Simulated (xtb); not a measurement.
# C4H6 (1-methylcyclopropene): GFN2-xTB

Aim: the energy change on altering one bond length of C4H6 (1-methylcyclopropene) at GFN2-xTB, from 2 runs. 

The results are computed with xtb 6.7.1 later snapshot.

6 further runs of the same task are left out: 6 set aside as unsound or not needed.

**The experiment to reproduce.**

From NIST CCCBDB, for the gas: dipole moment 0.84 D.

The runs below are set against these values where they give the same quantity.

## (1) Starting point

The species is C4H6 (10 atoms), meant as a singlet with charge 0. SMILES: `CC1=CC1`. The shape is that of a PBE0-D4/def2-TZVP optimisation.

Bond lengths: C1–C2 1.466 Å, C2–C3 1.289 Å, C2–C4 1.499 Å, C3–C4 1.499 Å, C1–H5 1.091 Å, C1–H6 1.094 Å, C1–H7 1.094 Å, C3–H8 1.077 Å, C4–H9 1.092 Å, C4–H10 1.092 Å. Some angles: C1–C2–C3 152.0°, C1–C2–C4 143.5°, C3–C2–C4 64.5°, C2–C3–C4 64.5°, C2–C4–C3 50.9°, C2–C1–H5 111.7°, C2–C1–H6 110.4°, C2–C1–H7 110.4°, C2–C3–H8 150.2°, C4–C3–H8 145.2°.

## (2) Energy and forces at GFN2-xTB

start.xyz reads:

```xyz
10

C     -1.05200000     0.76445000    -0.69600000
C     -0.07749000    -0.13187000    -0.06562000
C      0.39424000    -1.30499000     0.18478000
C      1.14198000    -0.16373000     0.80509000
H     -1.79556000     0.21048000    -1.27152000
H     -1.56710000     1.36096000     0.06294000
H     -0.54563000     1.46997000    -1.36151000
H      0.34753000    -2.37465000     0.07174000
H      1.04676000     0.02953000     1.87571000
H      2.10728000     0.13986000     0.39437000
```

Started as:

```sh
$ xtb start.xyz --grad -u 0 > xtb.out
```

The program printed (excerpt; [...] marks lines left out):

```text
* xtb version 6.7.1
[...]
          :  # basis functions                  22          :
[...]
          :  # electrons                        22          :
[...]
          :  Hamiltonian                  GFN2-xTB          :
[...]
          :  net charge                          0          :
          :  unpaired electrons                  0          :
[...]
   *** convergence criteria satisfied after 9 iterations ***
[...]
         ::                     SUMMARY                     ::
         :::::::::::::::::::::::::::::::::::::::::::::::::::::
         :: total energy             -11.521775592784 Eh    ::
         :: gradient norm              0.031362526942 Eh/a0 ::
         :: HOMO-LUMO gap              4.992181520397 eV    ::
         ::.................................................::
         :: SCC energy               -11.740346250858 Eh    ::
         :: -> isotropic ES            0.002328442857 Eh    ::
         :: -> anisotropic ES          0.002579955260 Eh    ::
         :: -> anisotropic XC          0.009186844383 Eh    ::
         :: -> dispersion             -0.004182950238 Eh    ::
         :: repulsion energy           0.218570658075 Eh    ::
         :: add. restraining           0.000000000000 Eh    ::
         :: total charge               0.000000000000 e     ::
         :::::::::::::::::::::::::::::::::::::::::::::::::::::
[...]
        11        2.0000           -0.3753905             -10.2149 (HOMO)
        12                         -0.1919312              -5.2227 (LUMO)
[...]
     #   Z          covCN         q      C6AA      α(0)
     1   6          3.751    -0.099    22.453     6.758
     2   6          2.936     0.015    27.675     8.628
     3   6          2.884    -0.058    29.446     8.896
     4   6          3.803    -0.065    21.749     6.640
     5   1          0.924     0.047     2.362     2.404
     6   1          0.924     0.054     2.268     2.355
     7   1          0.924     0.054     2.268     2.355
     8   1          0.926     0.041     2.439     2.442
     9   1          0.924     0.006     2.959     2.690
    10   1          0.924     0.006     2.959     2.690
[...]
     #   Z sym  total        # sym  WBO       # sym  WBO       # sym  WBO
 ---------------------------------------------------------------------------
     1   6      3.997 --     2      1.046     5      0.977     7      0.964
                             6      0.964
     2   6      3.954 --     3      1.932     1      1.046     4      0.941
     3   6      3.949 --     2      1.932     8      0.965     4      0.952
     4   6      3.905 --    10      0.977     9      0.977     3      0.952
                             2      0.941
     5   1      0.998 --     1      0.977
     6   1      0.997 --     1      0.964
     7   1      0.997 --     1      0.964
     8   1      0.998 --     3      0.965
     9   1      1.000 --     4      0.977
    10   1      1.000 --     4      0.977
 ---------------------------------------------------------------------------
[...]
molecular dipole:
                 x           y           z       tot (Debye)
 q only:       -0.303       0.145      -0.206
   full:       -0.310       0.137      -0.212       1.017
molecular quadrupole (traceless):
[...]
          | TOTAL ENERGY              -11.521775592784 Eh   |
          | GRADIENT NORM               0.031362526942 Eh/α |
          | HOMO-LUMO GAP               4.992181520397 eV   |
           -------------------------------------------------
[...]
```

Standard error:

```text
normal termination of xtb
```

It took 0.03 s on 1 thread of Arm Neoverse N1, shared host.

## (3) The distorted shape, same level

mol.coord reads:

```
$coord
     -2.535207435919      1.272499998348     -1.082418116651  c
     -0.693650430210     -0.421299321676      0.108827437791  c
      0.197790074560     -2.638174832997      0.582014859397  c
      1.610813886988     -0.481505996007      1.754230871764  c
     -3.940332193145      0.225648417089     -2.169993295895  h
     -3.508605362713      2.399740528949      0.351770628373  h
     -1.578306818192      2.605739573794     -2.340049749850  h
      0.109520967279     -4.659539279465      0.368400218270  h
      1.430874165401     -0.116297525162      3.777409455311  h
      3.982182067901      0.264297095790      0.745251291769  h
$end
```

Started as:

```sh
$ xtb mol.coord --json --chrg 0 --grad --gfn 2 > xtb.out 2> xtb.err
```

The program printed (excerpt; [...] marks lines left out):

```text
* xtb version 6.7.1
[...]
          :  # basis functions                  22          :
[...]
          :  # electrons                        22          :
[...]
          :  Hamiltonian                  GFN2-xTB          :
[...]
          :  net charge                          0          :
          :  unpaired electrons                  0          :
[...]
   *** convergence criteria satisfied after 10 iterations ***
[...]
         ::                     SUMMARY                     ::
         :::::::::::::::::::::::::::::::::::::::::::::::::::::
         :: total energy             -11.488343958266 Eh    ::
         :: gradient norm              0.097908274504 Eh/a0 ::
         :: HOMO-LUMO gap              4.871418765540 eV    ::
         ::.................................................::
         :: SCC energy               -11.691537873270 Eh    ::
         :: -> isotropic ES            0.002465515840 Eh    ::
         :: -> anisotropic ES          0.003165071053 Eh    ::
         :: -> anisotropic XC          0.010596704987 Eh    ::
         :: -> dispersion             -0.004516022725 Eh    ::
         :: repulsion energy           0.203193915004 Eh    ::
         :: add. restraining           0.000000000000 Eh    ::
         :: total charge              -0.000000000000 e     ::
         :::::::::::::::::::::::::::::::::::::::::::::::::::::
[...]
        11        2.0000           -0.3777268             -10.2785 (HOMO)
        12                         -0.1987054              -5.4070 (LUMO)
[...]
     #   Z          covCN         q      C6AA      α(0)
     1   6          3.751    -0.100    22.477     6.761
     2   6          2.936     0.023    27.495     8.600
     3   6          2.884    -0.051    29.258     8.868
     4   6          3.363    -0.034    25.712     7.953
     5   1          0.924     0.050     2.325     2.385
     6   1          0.924     0.057     2.234     2.337
     7   1          0.924     0.059     2.209     2.324
     8   1          0.926     0.046     2.368     2.406
     9   1          0.924     0.022     2.702     2.570
    10   1          0.484    -0.072     7.465     4.704
[...]
          | TOTAL ENERGY              -11.488343958266 Eh   |
          | GRADIENT NORM               0.097908274504 Eh/α |
          | HOMO-LUMO GAP               4.871418765540 eV   |
           -------------------------------------------------
[...]
```

Standard error:

```text
normal termination of xtb
```

Wall time 0.03 s (1 thread of Arm Neoverse N1, shared host).

## (4) What came out

At GFN2-xTB:

| quantity | value |
| --- | --- |
| first shape: total energy | -11.52178 Eh |
| first shape: dipole moment | 1.02 D |
| first shape: HOMO energy | -10.21 eV |
| first shape: LUMO energy | -5.22 eV |
| first shape: HOMO–LUMO gap | 4.99 eV |
| first shape: dispersion energy | -10.98 kJ/mol |
| first shape: largest force on an atom | 1.194 eV/Å |
| first shape: mean polarisability (D4 model) | 45.9 bohr³ |
| distorted shape: total energy | -11.48834 Eh |
| distorted shape: dipole moment | 1.51 D |
| distorted shape: HOMO energy | -10.28 eV |
| distorted shape: LUMO energy | -5.41 eV |
| distorted shape: HOMO–LUMO gap | 4.87 eV |
| distorted shape: dispersion energy | -11.86 kJ/mol |
| distorted shape: largest force on an atom | 3.831 eV/Å |
| distorted shape: mean polarisability (D4 model) | 48.9 bohr³ |
| energy change with the C4–H10 bond stretched from 1.092 to 1.420 Å | 0.910 eV |

**Reading.** With the C4–H10 bond stretched from 1.092 to 1.420 Å the energy rises by 0.91 eV (21.0 kcal/mol). The first shape isn't relaxed at this level, so the change isn't measured from a minimum. The largest force (first shape) is 1.19 eV/Å: the shape isn't a stationary point for this species at this level. The measured dipole moment is 0.84 D (NIST CCCBDB); the computed value is 0.18 D (21 %) too high. Mulliken charges (distorted shape) run from -0.10 on C1 to +0.06 on H7.
